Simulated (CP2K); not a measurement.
# H2S (hydrogen sulfide) at PBE/DZVP-MOLOPT-SR-GTH (core potential)

Aim: the vertical singlet–triplet gap of H2S (hydrogen sulfide) at PBE/DZVP-MOLOPT-SR-GTH (core potential), from 2 runs. 

The results are computed with CP2K 2026.2.

1 further run of the same task is left out (set aside as unsound or not needed).

**The experiment to reproduce.**

NIST CCCBDB quotes, for the gas: dipole moment 0.97 D.

The results are compared with them further down.

## 1. The structure to begin with

The species is H2S (3 atoms), meant as a singlet with charge 0. SMILES: `S`. The shape is that of a PBE0-D4/def2-TZVP optimisation.

Bond lengths: S1–H2 1.341 Å, S1–H3 1.341 Å. Angles: H2–S1–H3 92.3°.

## 2. The energy at PBE/DZVP-MOLOPT-SR-GTH (core potential)

qs.inp reads:

```
&GLOBAL
 PROJECT qs
 RUN_TYPE ENERGY
 PRINT_LEVEL MEDIUM
&END GLOBAL

&FORCE_EVAL
 METHOD QUICKSTEP
 &DFT
  BASIS_SET_FILE_NAME BASIS_MOLOPT
  POTENTIAL_FILE_NAME GTH_POTENTIALS
  &QS
   METHOD GPW
   EPS_DEFAULT 1.0E-10
  &END QS
  &MGRID
   CUTOFF 400
   REL_CUTOFF 50
   NGRIDS 4
  &END MGRID
  &POISSON
   PERIODIC NONE
   POISSON_SOLVER MULTIPOLE
  &END POISSON
  &SCF
   SCF_GUESS ATOMIC
   EPS_SCF 1.0E-06
   MAX_SCF 100
   ADDED_MOS 10
   &DIAGONALIZATION
    ALGORITHM STANDARD
   &END DIAGONALIZATION
   &MIXING
    METHOD DIRECT_P_MIXING
    ALPHA 0.4
   &END MIXING
  &END SCF
  &XC
   &XC_FUNCTIONAL PBE
   &END XC_FUNCTIONAL
  &END XC
  &PRINT
   &MOMENTS
    PERIODIC F
    REFERENCE COM
    MAX_MOMENT 1
   &END MOMENTS
   &MO ON
    ENERGIES T
    OCCUPATION_NUMBERS T
    NDIGITS 6
    &EACH
     QS_SCF 0
    &END EACH
    ADD_LAST NUMERIC
   &END MO
   &HIRSHFELD OFF
   &END HIRSHFELD
  &END PRINT
 &END DFT
 &SUBSYS
  &CELL
   ABC 8.1 8.7 7.7
   PERIODIC NONE
  &END CELL
  &COORD
   S      4.594450     3.929100     4.175100
   H      4.196850     5.207400     4.093600
   H      3.505550     3.492600     3.524900
  &END COORD
  &KIND S
   BASIS_SET DZVP-MOLOPT-SR-GTH-q6
   POTENTIAL GTH-PBE-q6
  &END KIND
  &KIND H
   BASIS_SET DZVP-MOLOPT-SR-GTH-q1
   POTENTIAL GTH-PBE-q1
  &END KIND
 &END SUBSYS
&END FORCE_EVAL
```

On the command line:

```sh
$ OMP_NUM_THREADS=1 cp2k.psmp qs.inp > qs.out
```

The program printed:

```text
CP2K| version string:                                       CP2K version 2026.2
[...]
 GLOBAL| Method name                                                        CP2K
[...]
 GLOBAL| Run type                                                         ENERGY
[...]
 DFT| Spin restricted Kohn-Sham (RKS) calculation                            RKS
 DFT| Multiplicity                                                             1
[...]
 DFT| Charge                                                                   0
[...]
 FUNCTIONAL| PBE:
 QS| Method:                                                                 GPW
[...]
 QS| Density cutoff [a.u.]:                                                200.0
[...]
 QS| Relative density cutoff [a.u.]:                                        25.0
[...]
                             - Atoms:                                          3
[...]
                             - Spherical basis functions:                     23
[...]
 Number of electrons:                                                          8
[...]
     1 P_Mix/Diag. 0.40E+00    0.6     0.60444832       -11.1186947213 -1.11E+01
[...]
    10 DIIS/Diag.  0.75E-06    0.6     0.00000029       -11.3835782210 -2.43E-11
  *** SCF run converged in    10 steps ***
[...]
  Overlap energy of the core charge distribution:               0.00000024057966
  Self energy of the core charge distribution:                -27.00050149835691
  Core Hamiltonian energy:                                      6.42308786113713
  Hartree energy:                                              12.13416172471778
  Exchange-correlation energy:                                 -2.94032654911199
  Total energy:                                               -11.38357822103434
[...]
                     Mulliken Population Analysis
 #  Atom  Element  Kind  Atomic population                           Net charge
       1     S        1          6.090696                             -0.090696
       2     H        2          0.954941                              0.045059
       3     H        2          0.954364                              0.045636
 # Total charge                              8.000000                  0.000000
[...]
  Dipole moment [Debye]
    X= -0.7843088E+00 Y=  0.4419137E+00 Z= -0.3872886E+00  Total=      0.9800105
 ENERGY| Total FORCE_EVAL ( QS ) energy [hartree]            -11.383578221034339
[...]
```

Wall time 6.9 s (1 thread of Arm Neoverse V1, shared host); peak memory 0.49 GiB.

## 3. The triplet

molecule.inp reads:

```
&GLOBAL
 PROJECT molecule
 RUN_TYPE ENERGY
 PRINT_LEVEL MEDIUM
&END

&FORCE_EVAL
 METHOD Quickstep
 &DFT
  BASIS_SET_FILE_NAME BASIS_MOLOPT
  POTENTIAL_FILE_NAME GTH_POTENTIALS
  MULTIPLICITY 3
  SPIN_POLARIZED T
  &QS
   METHOD GPW
   EPS_DEFAULT 1.0E-10
  &END
  &MGRID
   CUTOFF 400
   REL_CUTOFF 50
   NGRIDS 4
  &END
  &POISSON
   PERIODIC NONE
   POISSON_SOLVER MULTIPOLE
  &END
  &SCF
   SCF_GUESS ATOMIC
   EPS_SCF 1.0E-06
   MAX_SCF 30
   &OT
    MINIMIZER DIIS
    PRECONDITIONER FULL_ALL
   &END
   &OUTER_SCF
    EPS_SCF 1.0E-06
    MAX_SCF 10
   &END
  &END
  &XC
   &XC_FUNCTIONAL PBE
   &END
  &END
  &PRINT
   &MOMENTS
    PERIODIC F
    REFERENCE COM
    MAX_MOMENT 1
   &END
   &MO_CUBES
    NLUMO 5
    NHOMO -1
    WRITE_CUBE F
   &END
   &HIRSHFELD OFF
   &END
  &END
 &END
 &SUBSYS
  &CELL
   ABC 8.1 8.7 7.7
   PERIODIC NONE
  &END
  &COORD
   UNIT bohr
   S      0.9363593    -0.5302572     0.4609042
   H      0.1850042     1.8853798     0.3068915
   H     -1.1213635    -1.3551226    -0.7677957
  &END
  &TOPOLOGY
   &CENTER_COORDINATES
   &END
  &END
  &KIND S
   BASIS_SET DZVP-MOLOPT-SR-GTH-q6
   POTENTIAL GTH-PBE-q6
  &END
  &KIND H
   BASIS_SET DZVP-MOLOPT-SR-GTH-q1
   POTENTIAL GTH-PBE-q1
  &END
 &END
&END
```

On the command line:

```sh
$ OMP_NUM_THREADS=1 cp2k.psmp -i molecule.inp > molecule.out 2>&1
```

The program printed:

```text
CP2K| version string:                                       CP2K version 2026.2
[...]
 GLOBAL| Method name                                                        CP2K
[...]
 GLOBAL| Run type                                                         ENERGY
[...]
 DFT| Spin unrestricted (spin-polarized) Kohn-Sham calculation               UKS
 DFT| Multiplicity                                                             3
[...]
 DFT| Charge                                                                   0
[...]
 FUNCTIONAL| PBE:
 QS| Method:                                                                 GPW
[...]
 QS| Density cutoff [a.u.]:                                                200.0
[...]
 QS| Relative density cutoff [a.u.]:                                        25.0
[...]
                             - Atoms:                                          3
[...]
                             - Spherical basis functions:                     23
[...]
 Number of electrons:                                                          5
[...]
     1 OT DIIS     0.15E+00    0.9     0.09240192       -10.7447840435 -1.07E+01
[...]
    22 OT DIIS     0.15E+00    1.0     0.00000096       -11.1490621140 -3.93E-10
  *** SCF run converged in    22 steps ***
[...]
  Overlap energy of the core charge distribution:               0.00000024057958
  Self energy of the core charge distribution:                -27.00050149835691
  Core Hamiltonian energy:                                      6.80104493476503
  Hartree energy:                                              12.05925743063526
  Exchange-correlation energy:                                 -3.00886322162532
  Total energy:                                               -11.14906211400237
[...]
                     Mulliken Population Analysis
 #  Atom  Element  Kind  Atomic population (alpha,beta) Net charge  Spin moment
       1     S        1         3.707343     2.201691     0.090965     1.505652
       2     H        2         0.646284     0.399228    -0.045511     0.247056
       3     H        2         0.646373     0.399081    -0.045454     0.247292
 # Total charge and spin        5.000000     3.000000    -0.000000     2.000000
[...]
  Dipole moment [Debye]
    X= -0.4765126E+00 Y=  0.2686064E+00 Z= -0.2357548E+00  Total=      0.5956459
[...]
 HOMO - LUMO gap [eV] :    2.415199
 ENERGY| Total FORCE_EVAL ( QS ) energy [hartree]            -11.149062114002366
[...]
```

It took 24 s on 1 thread of Arm Neoverse V1, shared host; peak memory 0.61 GiB.

## 4. What came out

At PBE/DZVP-MOLOPT-SR-GTH (core potential):

```
                                        quantity         value
                           singlet: total energy  -11.38358 Eh
                          singlet: dipole moment        0.98 D
                            singlet: HOMO energy      -5.88 eV
                            singlet: LUMO energy       0.77 eV
                          singlet: HOMO–LUMO gap       6.66 eV
                           triplet: total energy  -11.14906 Eh
                          triplet: dipole moment        0.60 D
     triplet: HOMO energy (highest over α and β)       0.45 eV
                                   triplet: ⟨S²⟩         2.004
vertical energy of the triplet above the singlet      6.382 eV
```

In words: At this shape the triplet lies 6.38 eV (147 kcal/mol) above the singlet. At PBE/DZVP-MOLOPT-SR-GTH: The measured dipole moment is 0.97 D (NIST CCCBDB); the computed value is 0.01 D (1.0 %) too high.
